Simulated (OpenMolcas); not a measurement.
**quartet OH: a chain of runs**

We compute a series of 9 runs (ROHF/6-31G, CASSCF(7,5)/6-31G, CASPT2(7,5)/6-31G, CASPT2[IPEA 0](7,5)/6-31G, SC-NEVPT2(7,5)/6-31G, PC-NEVPT2(7,5)/6-31G, MC-PDFT[tPBE](7,5)/6-31G, MRCI(7,5)/6-31G, and more) of quartet OH. 

Program for the calculation: OpenMolcas 26.06.

**Experimental background.**

The best established values for the free radical concern the A ²Σ⁺–X ²Π transition. Comb-referenced laser-induced fluorescence on a cold molecular beam puts the v = 0 origin of A at 971954529.2 MHz for ¹⁶OH and at 973940524.8 MHz for ¹⁶OD, the latter with errors of 0.021 and 0.062 MHz [1]. These are origins of an effective Hamiltonian written in N². The stretch is softer in A than in X, so zero-point energy lowers the origin by roughly 280 cm⁻¹ in OH and 200 cm⁻¹ in OD relative to the difference between the potential minima.

For OD, a fit to earlier term values gives 32528.873 cm⁻¹, counted from the lowest X level [2]. This is about 42 cm⁻¹ above the beam value because the zero of energy differs.

The rotational constants of A (v = 0) are 508601.5809 ± 0.0053 MHz for OH and 271124.841 ± 0.013 MHz for OD [1]. For X (v = 0), a global fit from earlier work gives 555661.4693 and 296158.6891 MHz [1], while another set based on earlier data has 18.5504 and 9.8831 cm⁻¹ [2]. The two OH values differ by about 0.016 cm⁻¹, probably through the form of the Hamiltonian. The spin-orbit constant of X in OH, also from earlier data, is −139.0746 cm⁻¹ [2].

Hyperfine constants of A (v = 0) come from fits that join the beam lines to earlier splittings. For the proton, b_F is 772.077 ± 0.026 MHz and c is 161.732 ± 0.068 MHz; for the deuteron they are 118.468 ± 0.020 and 24.863 ± 0.056 MHz, with eQq₀ = 0.277 ± 0.026 MHz [1]. The ratios of H to D, near 6.5, are those expected from the nuclear moments.

The D ²Σ⁻ state was measured by vacuum-ultraviolet Fourier-transform absorption in discharges through water vapour and helium. Counted from the lowest X level, its v = 0 and v = 1 origins are 81798.3457 ± 0.0084 and 84361.745 ± 0.033 cm⁻¹ in OH, and 81904.8700 ± 0.0092 and 83813.5024 ± 0.0059 cm⁻¹ in OD [2]. The vibrational intervals are thus 2563.40 and 1908.63 cm⁻¹. In OD, B is 8.22893 ± 0.00045 cm⁻¹ for v = 0 and 8.0568 ± 0.0059 cm⁻¹ for v = 1 [2].

Matrix values are less direct. The OH stretch lies at 3548.5 cm⁻¹ in irradiated, carbon-doped solid argon at 10 K [4]. A harmonic frequency for the free radical should be roughly 190 cm⁻¹ higher, mostly through anharmonicity, with some 20 cm⁻¹ due to the matrix. In solid neon at 7 K, OH from photolysed trace water shows sharp lines at 308 and 283 nm [3], which match the 0–0 and 1–0 bands of A–X.

The most doubtful value for structural comparison is B = 15.201 ± 0.014 cm⁻¹ for D (v = 0) in OH, a locally perturbed level fitted with higher-order terms [2]. It is about two per cent below what mass scaling from OD gives.

Sources

[1] "Precision spectra of $A\, ^2\Sigma^+,v'=0 \leftarrow X\, ^2\Pi_{3/2},v''=0,J''=3/2$ transitions in $^{16}$OH and $^{16}$OD" (2018, arXiv:1805.10194)
[2] "High-resolution one-photon absorption spectroscopy of the $D\,{}^2\Sigma^- \leftarrow X\,{}^2\Pi$ system of radical OH and OD" (2017, arXiv:1709.02509)
[3] "Can neutral and ionized PAHs be carriers of the UV extinction bump and the diffuse interstellar bands?" (2011, arXiv:1108.2972)
[4] "Laboratory experiments on the low temperature formation of carbonaceous grains in the ISM" (2017, arXiv:1710.08445)

The runs below aren't set against these values.

### 1 Starting point

OH has 2 atoms, charge 0, and is taken as a quartet. SMILES of the parent species: `[OH]`. The shape is that of a PBE0-D4/def2-TZVP optimisation. That shape belongs to the parent species and isn't relaxed for this state.

Bond lengths: O1–H2 0.973 Å.

### 2 The energy at ROHF/6-31G (run 1)

step1.input

```
&GATEWAY
BasLib=$CurrDir
BasisSet
O.6-31G....
O1 0.415880 -0.133150 0.214550 angstrom
End of Basis
BasisSet
H.6-31G....
H2 -0.415880 0.133150 -0.214550 angstrom
End of Basis
&SEWARD
&SCF
UHF
Spin=4
PrOrbitals=1 1
&RASSCF
FileOrb=$Project.UnaOrb
Spin=4
Nactel=3 0 0
Inactive=3
Ras2=3
OutOrbitals=Canonical
OrbListing=Nothing
```

The basis set 6-31G is read from a file made from the Basis Set Exchange's data (not shown).

Run with:

```
$ export MOLCAS_MEM=1860
$ pymolcas step1.input > step1.log
```

The log of the run:

```text
--- Start Module: gateway ---
[...]
--- Stop Module: gateway /rc=_RC_ALL_IS_WELL_ ---
[...]
      Basis functions           11
[...]
--- Start Module: scf ---
[...]
       Convergence after  13 Iterations
[...]
::    Total SCF energy                                -75.1079336924
[...]
      Total spin, S                                     1.5013811406
[...]
--- Stop Module: scf /rc=_RC_ALL_IS_WELL_ ---
--- Start Module: rasscf ---
[...]
      Number of active orbitals                  3
[...]
      Spin quantum number                      1.5
[...]
      Active orbitals                            3
[...]
      Number of CSFs                             1
[...]
      Number of root(s) required                 1
[...]
      Convergence after  7 iterations
[...]
      printout of CI-coefficients larger than  0.05 for root  1
      energy=     -75.103712
      conf/sym  111     Coeff  Weight
             1  uuu   1.00000 1.00000
      Natural orbitals and occupation numbers for root  1
      sym 1:   1.000000   1.000000   1.000000
      ************************************************************************************************************************
      *                                                    Final results                                                     *
[...]
::    RASSCF root number  1 Total energy:    -75.10371195
[...]
      Total electronic charge=    9.000000
      Total            charge=   -0.000000
[...]
      Dipole Moment (debye):
      Origin of the operator (angstrom)=    0.3666   -0.1174    0.1891
                   X=  2.0354E+00               Y= -6.5168E-01               Z=  1.0501E+00           Total=  2.3813E+00
      Quadrupole Moment (debye*angstrom):
[...]
--- Stop Module: rasscf /rc=_RC_ALL_IS_WELL_ ---
[...]
```

Run time: 1.6 s. Hardware: 1 thread of Intel Xeon 6975P-C (Granite Rapids), shared host; peak memory 0.36 GiB.

### 3 A single-point energy at CASSCF(7,5)/6-31G (run 2)

step2.inp

```
&GATEWAY
BasLib
$CurrDir
BasisSet
O.6-31G....
O1 0.415880 -0.133150 0.214550 angstrom
End of Basis
BasisSet
H.6-31G....
H2 -0.415880 0.133150 -0.214550 angstrom
End of Basis
&SEWARD
&RASSCF
FileOrb
$CurrDir/step1.RasOrb
Spin
4
Nactel
7 0 0
Inactive
1
Ras2
5
OrbListing
Nothing
```

The basis set 6-31G is read from a file made from the Basis Set Exchange's data (not shown).

Run with:

```
$ export MOLCAS_MEM=1860
$ pymolcas step2.inp > step2.log
```

The log of the run:

```text
--- Start Module: gateway ---
[...]
--- Stop Module: gateway /rc=_RC_ALL_IS_WELL_ ---
--- Start Module: seward ---
[...]
      Basis functions           11
--- Stop Module: seward /rc=_RC_ALL_IS_WELL_ ---
--- Start Module: rasscf ---
[...]
      Number of active orbitals                  5
[...]
      Spin quantum number                      1.5
[...]
      Active orbitals                            5
[...]
      Number of CSFs                            10
[...]
      Number of root(s) required                 1
[...]
 ###    WARNING: Problems in orbital optimization.                           ###
 ###############################################################################
  Warning: In symmetry  1, orbital p=   2 has diagonal density matrix element D(p,p) close to two. (2 - D(p,p))=  0.000000E+00
[...]
 ###    WARNING: Problems in orbital optimization.                           ###
 ###############################################################################
  Warning: In symmetry  1, orbital p=   2 has diagonal density matrix element D(p,p) close to two. (2 - D(p,p))=  8.881784E-16
[...]
 ###    WARNING: Problems in orbital optimization.                           ###
 ###############################################################################
  Warning: In symmetry  1, orbital p=   2 has diagonal density matrix element D(p,p) close to two. (2 - D(p,p))=  2.220446E-16
[...]
 ###    WARNING: Problems in orbital optimization.                           ###
 ###############################################################################
  Warning: In symmetry  1, orbital p=   2 has diagonal density matrix element D(p,p) close to two. (2 - D(p,p))=  4.440892E-16
[...]
      Convergence after  4 iterations
[...]
      printout of CI-coefficients larger than  0.05 for root  1
      energy=     -75.103712
      conf/sym  11111     Coeff  Weight
             1  22uuu   1.00000 1.00000
      Natural orbitals and occupation numbers for root  1
      sym 1:   2.000000   2.000000   1.000000   1.000000   1.000000
      ************************************************************************************************************************
      *                                                    Final results                                                     *
[...]
::    RASSCF root number  1 Total energy:    -75.10371195
[...]
      Total electronic charge=    9.000000
      Total            charge=   -0.000000
[...]
      Dipole Moment (debye):
      Origin of the operator (angstrom)=    0.3666   -0.1174    0.1891
                   X=  2.0354E+00               Y= -6.5168E-01               Z=  1.0501E+00           Total=  2.3813E+00
      Quadrupole Moment (debye*angstrom):
[...]
--- Stop Module: rasscf /rc=_RC_ALL_IS_WELL_ ---
[...]
```

It took 1.2 s on 1 thread of Intel Xeon 6975P-C (Granite Rapids), shared host; peak memory 0.37 GiB.

Run 3 isn't shown in full; the table further down has it.

### 4 The energy at CASPT2[IPEA 0](7,5)/6-31G (run 4)

step4.inp

```
&GATEWAY
BasLib
$CurrDir
BasisSet
O.6-31G....
O1 0.415880 -0.133150 0.214550 angstrom
End of Basis
BasisSet
H.6-31G....
H2 -0.415880 0.133150 -0.214550 angstrom
End of Basis
&SEWARD
&RASSCF
FileOrb
$CurrDir/step2.RasOrb
Spin
4
Nactel
7 0 0
Inactive
1
Ras2
5
OrbListing
Nothing
&CASPT2
IPEA
0
Imaginary
0.1
Frozen
1
```

The basis set 6-31G is read from a file made from the Basis Set Exchange's data (not shown).

Run with:

```
$ export MOLCAS_MEM=1860
$ pymolcas step4.inp > step4.log
```

The log of the run, cut to the lines that bear on the results:

```text
--- Start Module: gateway ---
[...]
--- Stop Module: gateway /rc=_RC_ALL_IS_WELL_ ---
[...]
      Basis functions           11
[...]
--- Start Module: rasscf ---
[...]
      Number of active orbitals                  5
[...]
      Spin quantum number                      1.5
[...]
      Active orbitals                            5
[...]
      Number of CSFs                            10
[...]
      Number of root(s) required                 1
[...]
 ###    WARNING: Problems in orbital optimization.                           ###
 ###############################################################################
  Warning: In symmetry  1, orbital p=   2 has diagonal density matrix element D(p,p) close to two. (2 - D(p,p))=  4.440892E-16
[...]
 ###    WARNING: Problems in orbital optimization.                           ###
 ###############################################################################
  Warning: In symmetry  1, orbital p=   2 has diagonal density matrix element D(p,p) close to two. (2 - D(p,p))=  0.000000E+00
[...]
      Convergence after  4 iterations
[...]
      printout of CI-coefficients larger than  0.05 for root  1
      energy=     -75.103712
      conf/sym  11111     Coeff  Weight
             1  22uuu   1.00000 1.00000
      Natural orbitals and occupation numbers for root  1
      sym 1:   2.000000   2.000000   1.000000   1.000000   1.000000
      ************************************************************************************************************************
      *                                                    Final results                                                     *
[...]
::    RASSCF root number  1 Total energy:    -75.10371195
[...]
      Total electronic charge=    9.000000
      Total            charge=   -0.000000
[...]
      Dipole Moment (debye):
      Origin of the operator (angstrom)=    0.3666   -0.1174    0.1891
                   X=  2.0354E+00               Y= -6.5168E-01               Z=  1.0501E+00           Total=  2.3813E+00
      Quadrupole Moment (debye*angstrom):
[...]
--- Stop Module: rasscf /rc=_RC_ALL_IS_WELL_ ---
--- Start Module: caspt2 ---
[...]
      E2 (Variational):          -0.0613572770
      Total energy:             -75.1650692308
[...]
      Reference weight:           0.98165
[...]
::    CASPT2 Root  1     Total energy:    -75.16506923
[...]
--- Stop Module: caspt2 /rc=_RC_ALL_IS_WELL_ ---
[...]
```

It took 1.4 s on 1 thread of Intel Xeon 6975P-C (Granite Rapids), shared host; peak memory 0.37 GiB.

Runs 5 to 8 aren't shown in full; the table further down has their settings and results.

### 5 A single-point energy at MRACPF(7,5)/6-31G (run 9)

step9.input

```
* HO MR-ACPF
&gateway
baslib=$CurrDir
basisset
O.6-31G....
O1 0.415880 -0.133150 0.214550 angstrom
End of Basis
basisset
H.6-31G....
H2 -0.415880 0.133150 -0.214550 angstrom
End of Basis
&seward
&rasscf
fileorb=$CurrDir/step2.RasOrb
spin=4
nactel=7 0 0
inactive=1
ras2=5
orblisting=Nothing
&motra
lumorb
frozen=1
&guga
electrons=7
spin=4
inactive=0
active=5
ciall=1
&mrci
acpf
```

The basis set 6-31G is read from a file made from the Basis Set Exchange's data (not shown).

Run with:

```
$ export MOLCAS_MEM=1860
$ pymolcas step9.input > step9.log
```

The log of the run, cut to the lines that bear on the results:

```text
--- Start Module: gateway ---
[...]
--- Stop Module: gateway /rc=_RC_ALL_IS_WELL_ ---
[...]
      Basis functions           11
[...]
      Number of active orbitals                  5
[...]
      Spin quantum number                      1.5
[...]
      Active orbitals                            5
[...]
      Number of CSFs                            10
[...]
      Number of root(s) required                 1
[...]
 ###    WARNING: Problems in orbital optimization.                           ###
 ###############################################################################
  Warning: In symmetry  1, orbital p=   2 has diagonal density matrix element D(p,p) close to two. (2 - D(p,p))=  4.440892E-16
[...]
 ###    WARNING: Problems in orbital optimization.                           ###
 ###############################################################################
  Warning: In symmetry  1, orbital p=   2 has diagonal density matrix element D(p,p) close to two. (2 - D(p,p))=  0.000000E+00
[...]
      Convergence after  4 iterations
[...]
      printout of CI-coefficients larger than  0.05 for root  1
      energy=     -75.103712
      conf/sym  11111     Coeff  Weight
             1  22uuu   1.00000 1.00000
      Natural orbitals and occupation numbers for root  1
      sym 1:   2.000000   2.000000   1.000000   1.000000   1.000000
      ************************************************************************************************************************
      *                                                    Final results                                                     *
[...]
::    RASSCF root number  1 Total energy:    -75.10371195
[...]
      Dipole Moment (debye):
      Origin of the operator (angstrom)=    0.3666   -0.1174    0.1891
                   X=  2.0354E+00               Y= -6.5168E-01               Z=  1.0501E+00           Total=  2.3813E+00
      Quadrupole Moment (debye*angstrom):
[...]
--- Start Module: guga ---
[...]
--- Stop Module: guga /rc=_RC_ALL_IS_WELL_ ---
--- Start Module: mrci ---
[...]
       USE THE DEFAULT ACPF G-VALUE GFAC=  0.28571428571428570
[...]
    MR ACPF CALCULATION.
[...]
            REFERENCE CI ENERGY:   -75.10371195
[...]
        ACPF CORRELATION ENERGY:    -0.06653856
                    ACPF ENERGY:   -75.17025052
[...]
      Total electronic charge=    9.000000
      Total            charge=   -0.000000
[...]
  ACPF State   1     Total energy:    -75.17025052
[...]
--- Stop Module: mrci /rc=_RC_ALL_IS_WELL_ ---
[...]
```

Wall time 1.4 s (1 thread of Intel Xeon 6975P-C (Granite Rapids), shared host); peak memory 0.37 GiB.

### 6 Overview of the runs

| run | level | active rule | inactive | energy (Eh) | dipole moment (D) of the reference | wall time |
| --- | --- | --- | --- | --- | --- | --- |
| 1 | ROHF/6-31G | – | – | -75.103712 | 2.38 | 1.6 s |
| 2 | CASSCF(7,5)/6-31G | full valence | 1 | -75.103712 | 2.38 | 1.2 s |
| 3 | CASPT2(7,5)/6-31G | full valence | 1 | -75.162902 | 2.38 | 1.2 s |
| 4 | CASPT2[IPEA 0](7,5)/6-31G | full valence | 1 | -75.165069 | 2.38 | 1.4 s |
| 5 | SC-NEVPT2(7,5)/6-31G | full valence | 1 | -75.153058 | 2.38 | 1.2 s |
| 6 | PC-NEVPT2(7,5)/6-31G | full valence | 1 | -75.154082 | 2.38 | 1.2 s |
| 7 | MC-PDFT[tPBE](7,5)/6-31G | full valence | 1 | -75.307939 | 2.38 | 1.3 s |
| 8 | MRCI(7,5)/6-31G | full valence | 1 | -75.169200 | 2.38 | 1.3 s |
| 9 | MRACPF(7,5)/6-31G | full valence | 1 | -75.170251 | 2.38 | 1.4 s |

### 7 What came out

| quantity | value |
| --- | --- |
| run 9, MRACPF(7,5)/6-31G: total energy | -75.17025 Eh |
| run 9, MRACPF(7,5)/6-31G: dipole moment (CASSCF density) | 2.38 D |

In words: Below the ROHF energy at the same shape and in the same basis (6-31G): CASSCF(7,5) +0.0 mEh; CASPT2(7,5) -59.2 mEh; CASPT2[IPEA 0](7,5) -61.4 mEh; SC-NEVPT2(7,5) -49.3 mEh; PC-NEVPT2(7,5) -50.4 mEh; MRCI(7,5) -65.5 mEh. Active-space methods hold only the correlation inside their space unless a perturbation or CI step follows. All runs together took 12 s, the longest 1.6 s.
